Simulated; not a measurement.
**The cluster Li3S+: inputs that go wrong**

Aim: try 5 inputs for the cluster Li3S+ as typed, read how each ends, and find what has to change.

Program: an electronic-structure code, Gaussian basis. Level of theory: the settings change from run to run. These are calculated values, not measurements.

**1. The molecule**

The geometry comes from an earlier relaxation with B3LYP-D4 in a triple-zeta def2 set; it is a stationary point.

4 atoms, charge 1, spin multiplicity 1.

Atoms are counted from 1 here; the program's logs count them from 0.

Bond lengths: Li1–S4 2.162 Å, Li2–S4 2.162 Å, Li3–S4 2.162 Å. Angles: Li1–S4–Li2 120.0°, Li1–S4–Li3 120.0°, Li2–S4–Li3 120.0°.

**2. Input 1**

Contents of in.yaml:

```yaml
crystal:
  periodic: [false, false, false]
  atoms:
    - {symbol: Li, position_ang: [-0.105127, -2.137016, 0.352701]}
    - {symbol: Li, position_ang: [2.001142, 0.868388, -0.511838]}
    - {symbol: Li, position_ang: [-1.619219, 1.277558, 0.194158]}
    - {symbol: S, position_ang: [-0.099934, -0.065379, -0.002709]}
basis:
  gaussian: {orbitals: LANL2DZ}
total_charge: 1
hamiltonian: {xc: {name: HF}}
scf: {omitted_lower_state_checks: [starts]}
```

Launch:

```sh
$ dft run in.yaml --threads 2 --pin off --events-out ev --progress --plain --max-ram 4352MiB
```

Output:

```text
Error: <dir> can't be read: No such file or directory (os error 2)
```

Wall time 0.05 s (2 threads of Arm Neoverse V1, shared host).

Diagnosis: Nothing was computed: the input was turned down at the start. The line that matters: «<dir> can't be read: No such file or directory (os error 2)» No basis of that name is known. What to do: name a listed orbital basis. Its coordinates are also moved off the relaxed structure.

**3. Input 2**

Contents of in.yaml:

```yaml
crystal:
  periodic: [true, true, true]
  atoms:
    - {symbol: Li, position_ang: [-0.217346, -2.121801, 0.352783]}
    - {symbol: Li, position_ang: [1.946374, 0.827852, -0.446326]}
    - {symbol: Li, position_ang: [-1.729116, 1.294005, 0.092903]}
    - {symbol: S, position_ang: [0.000088, -0.000056, 0.000650]}
basis:
  gaussian: {orbitals: "6-31G*"}
total_charge: 1
hamiltonian: {xc: {name: HSE06}, dispersion: d4}
```

Launched as before.

Output:

```text
Error: YAML parse error: error: line 2 column 3: crystal: missing field `lattice` (a structure is typed as `lattice` and `atoms`, a molecule's as `atoms` in Å alone, or read from a run's directory, `checkpoint`)
 --> <input>:2:3
  |
1 | crystal:
2 |   periodic: [true, true, true]
  |   ^ crystal: missing field `lattice` (a structure is typed as `lattice` and `atoms`, a molecule's as `atoms` in Å alone, or read from a run's directory, `checkpoint`)
3 |   atoms:
4 |     - {symbol: Li, position_ang: [-0.217346, -2.121801, 0.352783]}
  |
```

It took 0.05 s on 2 threads of Arm Neoverse V1, shared host.

**Diagnosis.** Refused before any calculation. The molecule is marked periodic without a cell. To mend it, set periodic to false, or give a lattice.

**4. Input 3**

Contents of in.yaml:

```yaml
crystal:
  periodic: [false, false, false]
  atoms:
    - {symbol: Li, position_ang: [-0.282051, -2.065533, 0.363469]}
    - {symbol: Li, position_ang: [2.002432, 0.908474, -0.149738]}
    - {symbol: Li, position_ang: [-1.699123, 1.441991, 0.039215]}
    - {symbol: S, position_ang: [0.102093, 0.011339, 0.113373]}
basis:
  gaussian: {orbitals: STO-3G}
total_charge: 1
hamiltonian: {xc: {name: RPBE}, dispersion: d3bj}
scf: {omitted_lower_state_checks: [starts]}
relax: {f_tol: 0.0001, max_steps: 3}
output: {forces: true}
```

The command is unchanged.

Output:

```text
Functional definition: RPBE
  name "RPBE"
  cite "Hammer, Hansen & Nørskov, Phys. Rev. B 59, 7413 (1999) doi:10.1103/PhysRevB.59.7413"
  cite "Perdew, Burke & Ernzerhof, Phys. Rev. Lett. 77, 3865 (1996) doi:10.1103/PhysRevLett.77.3865"
  parameter kappa = 0.804
  parameter beta = 0.06672455060314922
  exchange = rpbe_x(kappa = kappa, mu = beta*pi^2/3)
  correlation = pbe_c(beta = beta)
these checks for a lower state are left out or cut short: starts
310 factors; integrals over basis functions are off by at most 2.7e-4 eV
mean field evaluation 1: about -11314.8496 eV, gradient 3.0e1 eV
mean field evaluation 2: about -11258.4712 eV, gradient 9.3e1 eV
mean field evaluation 4: about -11320.2767 eV, gradient 1.4e0 eV
mean field evaluation 8: about -11320.2786 eV, gradient 4.2e-2 eV
mean field -11320.27859078 eV, -416.0125650507 hartree, gradient 1.4e-5 eV, S^2 0.000000; 0 other end points of the search recorded, 0 dependent functions left out
the calculation of the forces begins
reference -11320.27864143 eV, -416.0125669122 hartree; 12, 12 occupied and 12, 12 virtual orbitals, 310 factors
relax step   1: F+E_penalty+E_count = -11321.10853138 eV  Δ(F+E_penalty+E_count) = +0.000e0 eV  max|allowed force component| = 1.174e0 eV/Å  Δτ_max = 0.0000 Å  (19 SCF iters, accepted)
these checks for a lower state are left out or cut short: starts, cluster_reference, orbital_swaps, neighbouring_geometries, increment
310 factors; integrals over basis functions are off by at most 2.8e-4 eV
mean field evaluation 16: about -11320.4393 eV, gradient 1.1e-1 eV
mean field -11320.43940862 eV, -416.0184749973 hartree, gradient 1.6e-5 eV, S^2 0.000000; 0 other end points of the search recorded, 0 dependent functions left out
the calculation of the forces begins
reference -11320.43945778 eV, -416.0184768040 hartree; 12, 12 occupied and 12, 12 virtual orbitals, 310 factors
relax step   2: F+E_penalty+E_count = -11321.33511366 eV  Δ(F+E_penalty+E_count) = -2.266e-1 eV  max|allowed force component| = 3.003e-1 eV/Å  Δτ_max = 0.1977 Å  (20 SCF iters, accepted)
these checks for a lower state are left out or cut short: starts, cluster_reference, orbital_swaps, neighbouring_geometries, increment
310 factors; integrals over basis functions are off by at most 2.8e-4 eV
mean field -11320.45431264 eV, -416.0190227101 hartree, gradient 3.9e-6 eV, S^2 0.000000; 0 other end points of the search recorded, 0 dependent functions left out
the calculation of the forces begins
reference -11320.45436202 eV, -416.0190245248 hartree; 12, 12 occupied and 12, 12 virtual orbitals, 310 factors
relax step   3: F+E_penalty+E_count = -11321.34524512 eV  Δ(F+E_penalty+E_count) = -1.013e-2 eV  max|allowed force component| = 1.014e-2 eV/Å  Δτ_max = 0.0568 Å  (20 SCF iters, accepted)
Error: geometry relaxation did not converge after 3 steps: max|allowed force component| = 1.01e-2 eV/Å (threshold 1.0e-4). Raise `relax.max_steps` over both its present limit and 3, loosen `relax.f_tol`, or start from a geometry closer to equilibrium. Where this run's directory can be resumed (`checkpoint.write`), a resume goes on for up to `relax.max_steps` more
```

Wall time 1.4 s (2 threads of Arm Neoverse V1, shared host).

What is wrong: It stopped unconverged. The relaxation is allowed too few steps for its threshold. The start was also shaken off the relaxed geometry, so there is far to go. Cure: raise relax.max_steps.

**5. Input 4**

Contents of in.yaml:

```yaml
crystal:
  periodic: [true, true, true]
  atoms:
    - {symbol: Li, position_ang: [-0.251414, -2.272590, 0.332981]}
    - {symbol: Li, position_ang: [2.047518, 0.837431, -0.441528]}
    - {symbol: Li, position_ang: [-1.780219, 1.372443, 0.123761]}
    - {symbol: S, position_ang: [-0.015794, -0.001814, -0.043015]}
basis:
  gaussian: {orbitals: def2-mTZVPP}
total_charge: 1
hamiltonian: {xc: {name: PBE0-DH}}
```

Launched as before.

Output:

```text
Error: YAML parse error: error: line 2 column 3: crystal: missing field `lattice` (a structure is typed as `lattice` and `atoms`, a molecule's as `atoms` in Å alone, or read from a run's directory, `checkpoint`)
 --> <input>:2:3
  |
1 | crystal:
2 |   periodic: [true, true, true]
  |   ^ crystal: missing field `lattice` (a structure is typed as `lattice` and `atoms`, a molecule's as `atoms` in Å alone, or read from a run's directory, `checkpoint`)
3 |   atoms:
4 |     - {symbol: Li, position_ang: [-0.251414, -2.272590, 0.332981]}
  |
```

It took 0.05 s on 2 threads of Arm Neoverse V1, shared host.

What is wrong: The program refused the input. The molecule is marked periodic without a cell. Its coordinates are also moved off the relaxed structure. To mend it, set periodic to false, or give a lattice.

**6. Input 5**

Contents of in.yaml:

```yaml
crystal:
  periodic: [false, false, false]
  atoms:
    - {symbol: Li, position_ang: [-0.217346, -2.121801, 0.352783]}
    - {symbol: Li, position_ang: [1.946374, 0.827852, -0.446326]}
    - {symbol: Li, position_ang: [-1.729116, 1.294005, 0.092903]}
    - {symbol: S, position_ang: [0.000088, -0.000056, 0.000650]}
basis:
  gaussian: {orbitals: def2-TZVPPP}
magnetization: {spin_polarized: true, initial_magnetization: 1}
hamiltonian: {xc: {name: B97M-V}}
scf: {omitted_lower_state_checks: [starts]}
output: {forces: true}
```

The command is unchanged.

Output:

```text
Error: <dir> can't be read: No such file or directory (os error 2)
```

Run time: 0.05 s. Hardware: 2 threads of Arm Neoverse V1, shared host.

Diagnosis: The program refused the input before any cycle. It says: «<dir> can't be read: No such file or directory (os error 2)» No basis of that name is known. The cure: name a listed orbital basis. The input also asks for charge 0 and multiplicity 2, not those of the species named; set them back first.

**7. Summary**

| input | level | ended | cause | time |
| --- | --- | --- | --- | --- |
| 1 | HF/LANL2DZ | refused | no basis of that name is known | 0.05 s |
| 2 | HSE06/6-31G* | refused | the molecule is marked periodic without a cell | 0.05 s |
| 3 | RPBE/STO-3G | not converged | the relaxation is allowed too few steps for its threshold | 1.4 s |
| 4 | PBE0-DH/def2-mTZVPP | refused | the molecule is marked periodic without a cell | 0.05 s |
| 5 | B97M-V/def2-TZVPPP | refused | no basis of that name is known | 0.05 s |

4 refused, 1 not converged. A refusal costs next to no computing time.
